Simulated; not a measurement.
# NH₃+ (doublet): one geometry, many settings at distance N1–H2 = 2.744 Å

Aim: run NH₃+ (doublet) at one geometry under a spread of methods and options, and see what each costs and gives.

The runs use an electronic-structure code, Gaussian basis; the settings change from run to run.

14 further runs of the same task are left out: 8 that didn't finish, 6 set aside as unsound or not needed.

### 1 The geometry

The geometry derives from a PBE0/def2-TZVP stationary point (not a proven minimum). One bond is set to the value named and the two fragments are kept rigid.

4 atoms, charge 1, spin multiplicity 2.

Atoms are counted from 1 here; the program's logs count them from 0.

Bond lengths: N1–H3 1.024 Å, N1–H4 1.024 Å. Angles: H3–N1–H4 120.0°.

### 2 CCSDT/cc-pVDZ

in.yaml

```yaml
crystal:
  periodic: [false, false, false]
  atoms:
    - {symbol: N, position_ang: [-0.101781, -0.001367, 0.000007]}
    - {symbol: H, position_ang: [2.641971, 0.035488, -0.000181]}
    - {symbol: H, position_ang: [-0.625704, 0.878579, -0.002755]}
    - {symbol: H, position_ang: [-0.601879, -0.895068, 0.002839]}
basis:
  gaussian: {orbitals: cc-pVDZ}
total_charge: 1
magnetization: {spin_polarized: true, initial_magnetization: 1}
hamiltonian: {xc: {name: r2SCAN}}
correlation: {method: ccsdt, electrons: outside_noble_gas}
```

The run is started by

```sh
$ dft run in.yaml --threads 1 --pin off --events-out ev --progress --plain --max-ram 2393MiB
```

What it wrote:

```text
Functional definition: r2SCAN
  name "r2SCAN"
  cite "Furness, Kaplan, Ning, Perdew & Sun, J. Phys. Chem. Lett. 11, 8208 (2020) doi:10.1021/acs.jpclett.0c02405"
  cite "Furness, Kaplan, Ning, Perdew & Sun, J. Phys. Chem. Lett. 11, 9248 (2020) doi:10.1021/acs.jpclett.0c03077"
  parent r2scan
  parameter k0 = 0.174
  parameter k1 = 0.065
  parameter a1 = 4.9479
  exchange = r2scan_x(k0 = k0, k1 = k1, a1 = a1)
  correlation = r2scan_c
492 factors; integrals over basis functions are off by at most 2.4e-7 eV
mean field evaluation 1: about -1510.0434 eV, gradient 4.9e1 eV
mean field evaluation 2: about -1510.0404 eV, gradient 4.9e1 eV
mean field evaluation 4: about -1519.3626 eV, gradient 1.6e1 eV
mean field evaluation 8: about -1522.6419 eV, gradient 7.1e0 eV
mean field evaluation 16: about -1523.0228 eV, gradient 5.0e-3 eV
mean field evaluation 32: about -1523.0228 eV, gradient 1.0e-2 eV
mean field evaluation 64: about -1480.9236 eV, gradient 1.6e1 eV
mean field -1523.02279878 eV, -55.9700555134 hartree, gradient 2.6e-6 eV, S^2 1.335796; 3 other end points of the search recorded, 0 dependent functions left out
1 core orbitals not correlated: weight in the atoms' cores, before any rotation towards them, 1.000 or more for the frozen orbitals, at most 0.000 for the correlated occupied ones
reference -1514.98520370 eV, -55.6746793422 hartree; 4, 3 occupied and 24, 25 virtual orbitals, 492 factors
second order -3.59686637 eV of doubles, -0.38785391 eV of singles
cycle   1  -3.98039832 eV  change   -6.9e-1 eV  update   5.8e-2
cycle   2  -4.38527421 eV  change   -4.0e-1 eV  update   3.4e-2
cycle   3  -4.45406440 eV  change   -6.9e-2 eV  update   2.1e-2
cycle   4  -4.47760157 eV  change   -2.4e-2 eV  update   1.2e-2
cycle   5  -4.47087890 eV  change    6.7e-3 eV  update   5.9e-3
cycle   6  -4.48266892 eV  change   -1.2e-2 eV  update   4.2e-3
cycle   7  -4.47732695 eV  change    5.3e-3 eV  update   3.7e-3
cycle   8  -4.47792687 eV  change   -6.0e-4 eV  update   3.6e-3
cycle   9  -4.48462120 eV  change   -6.7e-3 eV  update   3.5e-3
cycle  10  -4.49225032 eV  change   -7.6e-3 eV  update   3.4e-3
cycle  11  -4.49234303 eV  change   -9.3e-5 eV  update   3.0e-3
cycle  12  -4.51622543 eV  change   -2.4e-2 eV  update   2.9e-3
cycle  13  -4.53079994 eV  change   -1.5e-2 eV  update   2.7e-3
cycle  14  -4.52796526 eV  change    2.8e-3 eV  update   2.8e-3
cycle  15  -4.53004712 eV  change   -2.1e-3 eV  update   2.2e-3
cycle  16  -4.53041246 eV  change   -3.7e-4 eV  update   1.6e-3
cycle  17  -4.54260394 eV  change   -1.2e-2 eV  update   2.0e-3
cycle  18  -4.54438053 eV  change   -1.8e-3 eV  update   1.2e-3
cycle  19  -4.55217321 eV  change   -7.8e-3 eV  update   1.0e-3
cycle  20  -4.54836991 eV  change    3.8e-3 eV  update   6.5e-4
cycle  21  -4.55048740 eV  change   -2.1e-3 eV  update   4.6e-4
cycle  22  -4.55035784 eV  change    1.3e-4 eV  update   8.6e-5
cycle  23  -4.55015473 eV  change    2.0e-4 eV  update   3.8e-5
cycle  24  -4.55023892 eV  change   -8.4e-5 eV  update   1.9e-5
cycle  25  -4.55021290 eV  change    2.6e-5 eV  update   7.6e-6
cycle  26  -4.55020840 eV  change    4.5e-6 eV  update   1.7e-6
cycle  27  -4.55020707 eV  change    1.3e-6 eV  update   9.5e-7
cycle  28  -4.55020870 eV  change   -1.6e-6 eV  update   5.1e-7
cycle  29  -4.55021111 eV  change   -2.4e-6 eV  update   3.3e-7
cycle  30  -4.55021170 eV  change   -5.9e-7 eV  update   2.3e-7
WARN: these amplitudes may be one of several solutions (largest doubles amplitude 0.38, level shift 8.01 eV)
Total energy: -1519.53541540 eV, -55.8418965379 hartree
```

Wall time 7 s (1 thread of Arm Neoverse V1, shared host).

From the report: ⟨S²⟩ of the determinant 1.336 (pure doublet: 0.75); correlation -4.5502 eV; T1 0.080; largest double amplitude 0.38. The determinant is far from a pure spin state, so its energy mixes those of several spin states (harmless only where they are near-degenerate, as at dissociation). The orbitals are Kohn-Sham ones, so correlation energy and T1 don't compare with those on Hartree-Fock orbitals. The report flags that the cluster equations may have other roots.

### 3 CASCI(3,4)/def2-mTZVP

in.yaml

```yaml
crystal:
  periodic: [false, false, false]
  atoms:
    - {symbol: N, position_ang: [-0.101781, -0.001367, 0.000007]}
    - {symbol: H, position_ang: [2.641971, 0.035488, -0.000181]}
    - {symbol: H, position_ang: [-0.625704, 0.878579, -0.002755]}
    - {symbol: H, position_ang: [-0.601879, -0.895068, 0.002839]}
basis:
  gaussian: {orbitals: def2-mTZVP}
total_charge: 1
magnetization: {spin_polarized: false, initial_magnetization: 1}
correlation: {active_space: {window: {electrons: 3, orbitals: 4}, fixed_orbitals: true, states: [{multiplicity: 2, weights: [1, 0.5, 1]}]}}
accuracy: high
output: {forces: true}
```

Same command.

What it wrote:

```text
Functional definition: HF
  name "HF"
  cite "Fock, Z. Phys. 61, 126 (1930) doi:10.1007/BF01340294"
  parent pbe
  exchange = exact_x
  correlation = 0
496 factors; integrals over basis functions are off by at most 3.8e-9 eV
mean field evaluation 1: about -1509.1972 eV, gradient 4.5e1 eV
mean field evaluation 2: about -1509.1974 eV, gradient 4.5e1 eV
mean field evaluation 4: about -1512.8468 eV, gradient 1.4e1 eV
mean field evaluation 8: about -1513.7185 eV, gradient 1.2e1 eV
mean field evaluation 16: about -1514.1339 eV, gradient 7.9e-6 eV
mean field evaluation 32: about -1513.1871 eV, gradient 1.1e1 eV
mean field -1514.13391952 eV, -55.6433952255 hartree, gradient 1.9e-8 eV, S^2 0.750000; 5 other end points of the search recorded, 0 dependent functions left out
reference -1514.13391952 eV, -55.6433952255 hartree; 5, 4 occupied and 23, 24 virtual orbitals, 496 factors
state -1514.94810867 eV, -55.6733161249 hartree
state -1514.33220271 eV, -55.6506819984 hartree
state -1512.82249102 eV, -55.5952011169 hartree
the calculation of the forces begins
Total energy: -1513.97468042 eV, -55.6375432964 hartree
Atom 0 at    -0.101781    -0.001367     0.000007 Å, force    -1.244897    -0.016722     0.000085 eV/Å
Atom 1 at     2.641971     0.035488    -0.000181 Å, force    -0.257900    -0.003464     0.000018 eV/Å
Atom 2 at    -0.625704     0.878579    -0.002755 Å, force     0.743487     0.599097    -0.001909 eV/Å
Atom 3 at    -0.601879    -0.895068     0.002839 Å, force     0.759311    -0.578911     0.001806 eV/Å
Dipole moment:    -0.409618    -0.005502     0.000028 e Å
```

It took 0.33 s on 1 thread of Arm Neoverse V1, shared host.

From the report: 12 determinants; active occupations (of the averaged states) 1.35, 0.83, 0.81, 0.00.

### 4 CASCI(1,8)/6-31G

in.yaml

```yaml
crystal:
  periodic: [false, false, false]
  atoms:
    - {symbol: N, position_ang: [-0.101781, -0.001367, 0.000007]}
    - {symbol: H, position_ang: [2.641971, 0.035488, -0.000181]}
    - {symbol: H, position_ang: [-0.625704, 0.878579, -0.002755]}
    - {symbol: H, position_ang: [-0.601879, -0.895068, 0.002839]}
basis:
  gaussian: {orbitals: 6-31G}
total_charge: 1
magnetization: {spin_polarized: false, initial_magnetization: 1}
correlation: {active_space: {window: {electrons: 1, orbitals: 8}, fixed_orbitals: true, states: [{multiplicity: 2, weights: [1, 0.5, 1, 1]}], root: 3}}
```

The command is unchanged.

What it wrote:

```text
Functional definition: HF
  name "HF"
  cite "Fock, Z. Phys. 61, 126 (1930) doi:10.1007/BF01340294"
  parent pbe
  exchange = exact_x
  correlation = 0
335 factors; integrals over basis functions are off by at most 2.2e-7 eV
mean field evaluation 1: about -1508.7580 eV, gradient 4.0e1 eV
mean field evaluation 2: about -1508.7578 eV, gradient 4.0e1 eV
mean field evaluation 4: about -1511.9462 eV, gradient 1.3e1 eV
mean field evaluation 8: about -1512.4480 eV, gradient 1.4e1 eV
mean field evaluation 16: about -1512.9556 eV, gradient 4.0e-4 eV
mean field evaluation 32: about -1512.8553 eV, gradient 1.2e-1 eV
mean field -1512.95560942 eV, -55.6000931281 hartree, gradient 5.2e-6 eV, S^2 0.750000; 5 other end points of the search recorded, 0 dependent functions left out
reference -1512.95560942 eV, -55.6000931281 hartree; 5, 4 occupied and 10, 11 virtual orbitals, 335 factors
state -1512.95560942 eV, -55.6000931281 hartree
state -1510.54869395 eV, -55.5116406159 hartree
state -1502.24604953 eV, -55.2065240612 hartree
state -1500.00809386 eV, -55.1242807072 hartree
Total energy: -1500.00809386 eV, -55.1242807072 hartree
```

It took 0.12 s on 1 thread of Arm Neoverse V1, shared host.

From the report: 4 determinants; active occupations (of the averaged states) 0.29, 0.29, 0.29, 0.14, 0.00, 0.00, 0.00, 0.00.

(Continued in part 2 of 2.)
